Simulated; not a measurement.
**CHAlO+ (doublet): inputs that go wrong**

3 inputs are run for CHAlO+ (doublet) as typed; the log has to tell whether the result can be used and what must change.

Program: an electronic-structure code, Gaussian basis. Level of theory: the settings change from run to run. These are calculated values, not measurements.

31 further runs of the same task are left out: 15 that didn't finish, 16 set aside as unsound or not needed.

### 1 What is computed

The geometry is a PBE0/def2-TZVP stationary point (not a proven minimum) of the parent state, kept for this charge and spin.

4 atoms, charge 1, spin multiplicity 2.

Atoms are counted from 1 here; the program's logs count them from 0.

Bond lengths: C1–Al2 1.857 Å, C1–H4 1.080 Å, Al2–O3 1.597 Å. Angles: Al2–C1–H4 180.0°, C1–Al2–O3 180.0°.

Coordinates:

```xyz
4
charge 1, multiplicity 2
C     0.0000    0.0000    1.0577
Al    0.0000    0.0000   -0.7992
O     0.0000    0.0000   -2.3960
H     0.0000    0.0000    2.1375
```

### 2 Attempt 1

in.yaml reads:

```yaml
crystal:
  periodic: [false, false, false]
  atoms:
    - {symbol: C, position_ang: [0.000000, 0.000000, 1.057693]}
    - {symbol: Al, position_ang: [0.000000, 0.000000, -0.799174]}
    - {symbol: O, position_ang: [0.000000, 0.000000, -2.396024]}
    - {symbol: H, position_ang: [0.000000, 0.000000, 2.137505]}
basis:
  gaussian: {orbitals: cc-pVDZ, point_charges: [{charge: -1.00, position_ang: [4.165, -0.202, -0.721]}]}
total_charge: 1
magnetization: {spin_polarized: false, initial_magnetization: 1}
hamiltonian: {xc: r2scan}
correlation: {active_space: {window: {electrons: 3, orbitals: 3}}}
```

On the command line:

```console
$ dft run in.yaml --threads 1 --pin off --events-out ev --progress --plain --max-ram 2393MiB
```

Log:

```text
Error: invalid value for `correlation.active_space`: it starts from restricted Hartree–Fock orbitals; set hamiltonian.xc: hf without magnetization.spin_polarized
```

Run time: 0.06 s. Hardware: 1 thread of AMD EPYC, shared host.

**Diagnosis.** The run was refused. An active space is asked on a functional's orbitals. Fix: start from Hartree-Fock.

### 3 Attempt 2

in.yaml reads:

```yaml
crystal:
  periodic: [false, false, false]
  atoms:
    - {symbol: C, position_ang: [0.000000, 0.000000, 1.057693]}
    - {symbol: Al, position_ang: [0.000000, 0.000000, -0.799174]}
    - {symbol: O, position_ang: [0.000000, 0.000000, -2.396024]}
    - {symbol: H, position_ang: [0.000000, 0.000000, 2.137505]}
basis:
  gaussian: {orbitals: STO-3G}
total_charge: 1
correlation: {active_space: {window: {electrons: 3, orbitals: 3}}}
magnetization: {spin_polarized: true, initial_magnetization: 1}
```

Launched as before.

Log:

```text
Error: invalid value for `correlation.active_space`: it starts from restricted Hartree–Fock orbitals; set hamiltonian.xc: hf without magnetization.spin_polarized
```

Run time: 0.06 s. Hardware: 1 thread of AMD EPYC, shared host.

Diagnosis: The run was refused. An active space is asked on unrestricted orbitals. Fix: drop spin_polarized: true.

### 4 Attempt 3

in.yaml reads:

```yaml
crystal:
  periodic: [false, false, false]
  atoms:
    - {symbol: C, position_ang: [0.000000, 0.000000, 1.057693]}
    - {symbol: Al, position_ang: [0.000000, 0.000000, -0.799174]}
    - {symbol: O, position_ang: [0.000000, 0.000000, -2.396024]}
    - {symbol: H, position_ang: [0.000000, 0.000000, 2.137505]}
basis:
  gaussian: {orbitals: cc-pVDZ}
total_charge: 1
magnetization: {spin_polarized: false, initial_magnetization: 9}
correlation: {method: bccd_t, electrons: outside_noble_gas}
scf: {lower_state_search: full}
```

Same command.

Log, cut to the lines that bear on the results:

```text
Functional definition: HF
  name "HF"
  cite "Fock, Z. Phys. 61, 126 (1930) doi:10.1007/BF01340294"
  parent pbe
[...]
486 factors; integrals over basis functions are off by at most 6.9e-4 eV
[...]
mean field -9633.16952587 eV, -354.0124504787 hartree, gradient 2.8e-6 eV, S^2 24.750000; 16 other end points of the search recorded, 0 dependent functions left out
[...]
determinant -9633.16952587 eV, -354.0124504787 hartree, with singles and doubles -9638.40868303 eV, -354.2049859534 hartree
determinant -9631.18896517 eV, -353.9396662155 hartree, with singles and doubles -9635.77753354 eV, -354.1082929929 hartree
determinant -9630.52028135 eV, -353.9150925387 hartree, with singles and doubles -9636.66886374 eV, -354.1410487736 hartree
determinant -9629.94006354 eV, -353.8937699274 hartree, with singles and doubles -9634.48216157 eV, -354.0606889512 hartree
determinant -9629.75531772 eV, -353.8869806438 hartree, with singles and doubles -9634.37320610 eV, -354.0566849113 hartree
determinant -9628.68222470 eV, -353.8475452024 hartree, with singles and doubles -9633.25821645 eV, -354.0157097976 hartree
determinant -9628.39616782 eV, -353.8370328061 hartree, with singles and doubles -9632.96348251 eV, -354.0048785249 hartree
7 core orbitals not correlated: weight in the atoms' cores, before any rotation towards them, 0.999 or more for the frozen orbitals, at most 0.000 for the correlated occupied ones
reference -9633.16952587 eV, -354.0124504787 hartree; 11, 2 occupied and 33, 42 virtual orbitals, 486 factors
second order -4.09300937 eV of doubles, -0.11699004 eV of singles
cycle   1  -5.24150351 eV  change   -2.3e-3 eV  update   8.2e-3
[...]
cycle  10  -5.23655214 eV  change    5.0e-6 eV  update   6.3e-6
perturbative correction -0.07505971 eV, -0.0027583935 hartree
Total energy: -9638.48113772 eV, -354.2076486140 hartree
```

Wall time 28 s (1 thread of AMD EPYC, shared host).

Diagnosis: The run converged, which proves nothing about the input. Far too many unpaired electrons are asked for. Its energy belongs to the state of multiplicity 10, not to the doublet that was meant. Fix: set initial_magnetization to that of the wanted state.

### 5 Summary

| attempt | level | ended | cause | time |
| --- | --- | --- | --- | --- |
| 1 | CASSCF(3,3)/cc-pVDZ | refused | an active space is asked on a functional's orbitals | 0.06 s |
| 2 | CASSCF(3,3)/STO-3G | refused | an active space is asked on unrestricted orbitals | 0.06 s |
| 3 | BCCD(T) on ROHF/cc-pVDZ | converged | far too many unpaired electrons are asked for | 28 s |

2 refused, 1 converged. The input that converges on a wrong geometry or spin is the dangerous one: no error points at it, so geometry and ⟨S²⟩ have to be checked.
